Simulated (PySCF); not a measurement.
**Cl2: fields and orbitals**

For Cl2, the scripts below see where an electron leaves and enters, pull one bond apart with RHF, UHF and CASSCF and measure its response to a uniform field.

Program: PySCF 2.14.0. Level of theory: levels as typed in each script, gas phase, geometry from GFN2-xTB. These are calculated values, not measurements.

### Step 1. The starting structure

SMILES `ClCl`, 2 atoms, charge 0, spin multiplicity 1.

Bond lengths: Cl1–Cl2 2.017 Å.

Geometry (Å):

```xyz
2

Cl    1.0084    0.0000    0.0000
Cl   -1.0084    0.0000    0.0000
```

### Step 2. Removing and adding an electron (PBE0/6-31+g*)

Contents of input.py:

```python
import numpy as np
from pyscf import gto, scf, dft
from pyscf.scf import atom_ks, atom_hf
from scipy.linalg import block_diag

def solve(mol, dm0=None, hcore=None):
    mf = (dft.UKS if mol.spin else dft.RKS)(mol, xc='pbe0')
    mf.grids.level = 3
    mf = mf.density_fit(auxbasis='def2-universal-jkfit')
    mf.conv_tol, mf.max_cycle = 1e-8, 80
    if hcore is not None:
        mf.get_hcore = lambda *args: hcore
    mf.kernel(dm0)
    if not mf.converged:
        mf = mf.newton().run(mf.mo_coeff, mf.mo_occ, max_cycle=30)
    assert mf.converged, 'SCF not converged'
    return mf

mol = gto.M(atom='''
Cl     1.00843     0.00000     0.00000
Cl    -1.00843     0.00000     0.00000
''', basis='6-31+g*', charge=0, spin=0, verbose=4)
mf = solve(mol)
out = dict(e0=mf.e_tot, dm0=mf.make_rdm1(), c=mf.mo_coeff, occ=mf.mo_occ, eps=mf.mo_energy)
for name, dq, spin in [('cation', 1, 1), ('anion', -1, 1)]:
    ion = mol.copy().set(charge=mol.charge + dq, spin=spin).build()
    mi = solve(ion)
    if spin and dq > 0 and mol.nao < 130:
        c, _, stable, _ = mi.stability(return_status=True)
        if not stable:
            mi = solve(ion, mi.make_rdm1(c, mi.mo_occ))
    print(name, 'vertical energy change / eV', (mi.e_tot - mf.e_tot) * 27.211386)
    out.update({'e_' + name: mi.e_tot, 'dm_' + name: mi.make_rdm1(), 's2_' + name: mi.spin_square()[0], 'eps_' + name: mi.mo_energy, 'occ_' + name: mi.mo_occ})
# spherically averaged free atoms, for the promolecule
atm = atom_ks.get_atm_nrks(mol, xc='pbe0')
pro = block_diag(*[(atm[a[0]][2] * atm[a[0]][3]) @ atm[a[0]][2].T for a in mol._atom])
np.savez('result.npz', pro=pro, **out)
```

Started as:

```
$ OMP_NUM_THREADS=1 python input.py
```

The program printed:

```text
[ENV] PYSCF_TMPDIR <dir>
[ENV] PYSCF_MAX_MEMORY 1375
[INPUT] verbose = 4
[INPUT] num. atoms = 2
[INPUT] num. electrons = 34
[INPUT] charge = 0
[INPUT] spin (= nelec alpha-beta = 2S) = 0
[INPUT] symmetry False subgroup None
[INPUT] Mole.unit = angstrom
[INPUT] Symbol           X                Y                Z      unit          X                Y                Z       unit  Magmom
[INPUT]  1 Cl     1.008430000000   0.000000000000   0.000000000000 AA    1.905656515795   0.000000000000   0.000000000000 Bohr   0.0
[INPUT]  2 Cl    -1.008430000000   0.000000000000   0.000000000000 AA   -1.905656515795   0.000000000000   0.000000000000 Bohr   0.0

nuclear repulsion = 75.8268863262101
number of shells = 20
number of NR pGTOs = 110
number of NR cGTOs = 44
basis = 6-31+g*
ecp = {}

******** <class 'pyscf.df.df_jk.DFRKS'> ********
method = DFRKS
initial guess = minao
damping factor = 0
level_shift factor = 0
DIIS = <class 'pyscf.scf.diis.CDIIS'>
diis_start_cycle = 1
diis_space = 8
diis_damp = 0
SCF conv_tol = 1e-08
SCF conv_tol_grad = None
SCF max_cycles = 80
direct_scf = False
XC library pyscf.dft.libxc version 7.0.0
    S. Lehtola, C. Steigemann, M. J.T. Oliveira, and M. A.L. Marques.,  SoftwareX 7, 1–5 (2018)
XC functionals = pbe0
    C. Adamo and V. Barone.,  J. Chem. Phys. 110, 6158 (1999)
    M. Ernzerhof and G. E. Scuseria.,  J. Chem. Phys. 110, 5029 (1999)
radial grids:
    Treutler-Ahlrichs [JCP 102, 346 (1995); DOI:10.1063/1.469408] (M4) radial grids

becke partition: Becke, JCP 88, 2547 (1988); DOI:10.1063/1.454033
pruning grids: <function nwchem_prune at 0x70eb9977dee0>
grids dens level: 3
symmetrized grids: False
atomic radii adjust function: <function treutler_atomic_radii_adjust at 0x70eb9977e3e0>
small_rho_cutoff = 0
Set gradient conv threshold to 0.0001
Initial guess from minao.
tot grids = 37760
******** <class 'pyscf.df.df.DF'> ********
auxbasis = def2-universal-jkfit
init E= -920.14443375234
[... the frontier-level lines of each cycle are left out ...]
cycle= 1 E= -920.009142294737  delta_E= 0.135  |g|= 0.132  |ddm|= 1.61
cycle= 2 E= -920.01158988117  delta_E= -0.00245  |g|= 0.0933  |ddm|= 0.172
cycle= 3 E= -920.013787641181  delta_E= -0.0022  |g|= 0.00967  |ddm|= 0.0864
cycle= 4 E= -920.013812646872  delta_E= -2.5e-05  |g|= 0.00173  |ddm|= 0.0138
cycle= 5 E= -920.013813537718  delta_E= -8.91e-07  |g|= 7.4e-05  |ddm|= 0.00315
cycle= 6 E= -920.013813539802  delta_E= -2.08e-09  |g|= 1.38e-06  |ddm|= 0.000149
Extra cycle  E= -920.013813539804  delta_E= -2.73e-12  |g|= 6.24e-07  |ddm|= 3.93e-06
converged SCF energy = -920.013813539804

******** <class 'pyscf.df.df_jk.DFUKS'> ********
method = DFUKS
initial guess = minao
damping factor = 0
level_shift factor = 0
DIIS = <class 'pyscf.scf.diis.CDIIS'>
diis_start_cycle = 1
diis_space = 8
diis_damp = 0
SCF conv_tol = 1e-08
SCF conv_tol_grad = None
SCF max_cycles = 80
direct_scf = False
number electrons alpha = 17  beta = 16
XC library pyscf.dft.libxc version 7.0.0
    S. Lehtola, C. Steigemann, M. J.T. Oliveira, and M. A.L. Marques.,  SoftwareX 7, 1–5 (2018)
XC functionals = pbe0
    C. Adamo and V. Barone.,  J. Chem. Phys. 110, 6158 (1999)
    M. Ernzerhof and G. E. Scuseria.,  J. Chem. Phys. 110, 5029 (1999)
radial grids:
    Treutler-Ahlrichs [JCP 102, 346 (1995); DOI:10.1063/1.469408] (M4) radial grids

becke partition: Becke, JCP 88, 2547 (1988); DOI:10.1063/1.454033
pruning grids: <function nwchem_prune at 0x70eb9977dee0>
grids dens level: 3
symmetrized grids: False
atomic radii adjust function: <function treutler_atomic_radii_adjust at 0x70eb9977e3e0>
small_rho_cutoff = 0
Set gradient conv threshold to 0.0001
tot grids = 37760
******** <class 'pyscf.df.df.DF'> ********
auxbasis = def2-universal-jkfit
init E= -920.14443375234



cycle= 1 E= -919.546185215524  delta_E= 0.598  |g|= 0.241  |ddm|= 1.28
cycle= 2 E= -919.571410907808  delta_E= -0.0252  |g|= 0.16  |ddm|= 0.535
cycle= 3 E= -919.585213169979  delta_E= -0.0138  |g|= 0.0181  |ddm|= 0.208
cycle= 4 E= -919.585387450779  delta_E= -0.000174  |g|= 0.00371  |ddm|= 0.028
cycle= 5 E= -919.585395733779  delta_E= -8.28e-06  |g|= 0.000358  |ddm|= 0.00448
cycle= 6 E= -919.585395867823  delta_E= -1.34e-07  |g|= 4.34e-05  |ddm|= 0.000771
cycle= 7 E= -919.585395870689  delta_E= -2.87e-09  |g|= 8.18e-06  |ddm|= 0.000109
Extra cycle  E= -919.585395870781  delta_E= -9.25e-11  |g|= 2.75e-06  |ddm|= 1.48e-05
converged SCF energy = -919.585395870781  <S^2> = 0.75256847  2S+1 = 2.0025668
uhf_internal: lowest eigs of H = [8.88361776e-07 1.37076713e-01 1.93772280e-01]
<class 'pyscf.df.df_jk.DFUKS'> wavefunction is stable in the internal stability analysis
cation vertical energy change / eV 11.657838561005633

******** <class 'pyscf.df.df_jk.DFUKS'> ********
method = DFUKS
initial guess = minao
damping factor = 0
level_shift factor = 0
DIIS = <class 'pyscf.scf.diis.CDIIS'>
diis_start_cycle = 1
diis_space = 8
diis_damp = 0
SCF conv_tol = 1e-08
SCF conv_tol_grad = None
SCF max_cycles = 80
direct_scf = False
number electrons alpha = 18  beta = 17
XC library pyscf.dft.libxc version 7.0.0
    S. Lehtola, C. Steigemann, M. J.T. Oliveira, and M. A.L. Marques.,  SoftwareX 7, 1–5 (2018)
XC functionals = pbe0
    C. Adamo and V. Barone.,  J. Chem. Phys. 110, 6158 (1999)
    M. Ernzerhof and G. E. Scuseria.,  J. Chem. Phys. 110, 5029 (1999)
radial grids:
    Treutler-Ahlrichs [JCP 102, 346 (1995); DOI:10.1063/1.469408] (M4) radial grids

becke partition: Becke, JCP 88, 2547 (1988); DOI:10.1063/1.454033
pruning grids: <function nwchem_prune at 0x70eb9977dee0>
grids dens level: 3
symmetrized grids: False
atomic radii adjust function: <function treutler_atomic_radii_adjust at 0x70eb9977e3e0>
small_rho_cutoff = 0
Set gradient conv threshold to 0.0001
tot grids = 37760
******** <class 'pyscf.df.df.DF'> ********
auxbasis = def2-universal-jkfit
init E= -920.14443375234


cycle= 1 E= -920.017341464603  delta_E= 0.127  |g|= 0.214  |ddm|= 1.67
cycle= 2 E= -920.019599458608  delta_E= -0.00226  |g|= 0.238  |ddm|= 5.13
cycle= 3 E= -920.056921619855  delta_E= -0.0373  |g|= 0.0243  |ddm|= 2.97
cycle= 4 E= -920.057207743861  delta_E= -0.000286  |g|= 0.00462  |ddm|= 0.155
cycle= 5 E= -920.057220450999  delta_E= -1.27e-05  |g|= 0.000332  |ddm|= 0.0139
cycle= 6 E= -920.057220566599  delta_E= -1.16e-07  |g|= 5.42e-05  |ddm|= 0.00109
cycle= 7 E= -920.057220570142  delta_E= -3.54e-09  |g|= 9.96e-06  |ddm|= 0.000638
Extra cycle  E= -920.057220570191  delta_E= -4.87e-11  |g|= 8.29e-06  |ddm|= 0.000131
converged SCF energy = -920.057220570191  <S^2> = 0.75179659  2S+1 = 2.0017958
anion vertical energy change / eV -1.1811654589624412
Spherically averaged atomic KS for {'Cl'}

******** <class 'pyscf.scf.atom_ks.AtomSphAverageRKS'> ********
method = AtomSphAverageRKS
initial guess = vsap
damping factor = 0
level_shift factor = 0
diis_start_cycle = 1
diis_space = 12
SCF conv_tol = 1e-09
SCF conv_tol_grad = None
SCF max_cycles = 50
direct_scf = True
direct_scf_tol = 1e-13
XC library pyscf.dft.libxc version 7.0.0
    S. Lehtola, C. Steigemann, M. J.T. Oliveira, and M. A.L. Marques.,  SoftwareX 7, 1–5 (2018)
XC functionals = pbe0
    C. Adamo and V. Barone.,  J. Chem. Phys. 110, 6158 (1999)
    M. Ernzerhof and G. E. Scuseria.,  J. Chem. Phys. 110, 5029 (1999)
radial grids:
    Treutler-Ahlrichs [JCP 102, 346 (1995); DOI:10.1063/1.469408] (M4) radial grids

becke partition: Becke, JCP 88, 2547 (1988); DOI:10.1063/1.454033
pruning grids: <function nwchem_prune at 0x70eb9977dee0>
grids dens level: 3
symmetrized grids: False
atomic radii adjust function: <function treutler_atomic_radii_adjust at 0x70eb9977e3e0>
User specified grid scheme (100, 434)
small_rho_cutoff = 0
Set gradient conv threshold to 3.16228e-05
tot grids = 23744
init E= -384.080681502759
cycle= 1 E= -384.082574238296  delta_E= -0.00189  |g|=    0  |ddm|= 0.135
cycle= 2 E= -384.082797223507  delta_E= -0.000223  |g|=    0  |ddm|= 0.0855
cycle= 3 E= -384.082927768083  delta_E= -0.000131  |g|=    0  |ddm|= 0.0409
cycle= 4 E= -384.082935850974  delta_E= -8.08e-06  |g|=    0  |ddm|= 0.0157
cycle= 5 E= -384.082940643796  delta_E= -4.79e-06  |g|=    0  |ddm|= 0.00782
cycle= 6 E= -384.082940924682  delta_E= -2.81e-07  |g|=    0  |ddm|= 0.00292
cycle= 7 E= -384.082941090948  delta_E= -1.66e-07  |g|=    0  |ddm|= 0.00146
cycle= 8 E= -384.082941100701  delta_E= -9.75e-09  |g|=    0  |ddm|= 0.000544
cycle= 9 E= -384.082941106472  delta_E= -5.77e-09  |g|=    0  |ddm|= 0.000272
cycle= 10 E= -384.082941106811  delta_E= -3.39e-10  |g|=    0  |ddm|= 0.000101
Extra cycle  E= -384.082941106944  delta_E= -1.33e-10  |g|=    0  |ddm|= 6.36e-05
Atomic HF for atom  Cl  converged. SCF energy = -384.082941106944
```

Wall time 11 s (1 thread of Intel Xeon Platinum 8488C (Sapphire Rapids), shared host); peak memory 0.23 GiB.

The free atoms at the end serve only for the promolecule density; their printed energies are not used.

### Step 3. What the saved matrices give

Fukui function at fixed geometry.

f⁺ (Hirshfeld-condensed), largest first: Cl1 and Cl2 (0.50 each); the vertical electron affinity is 1.18 eV. Orbital relaxation makes it negative in places (0.13 e in all).

```tsv
atom	f⁺	charge
Cl1	+0.50	0.00
Cl2	+0.50	0.00
```

[end of part 1 of 3]
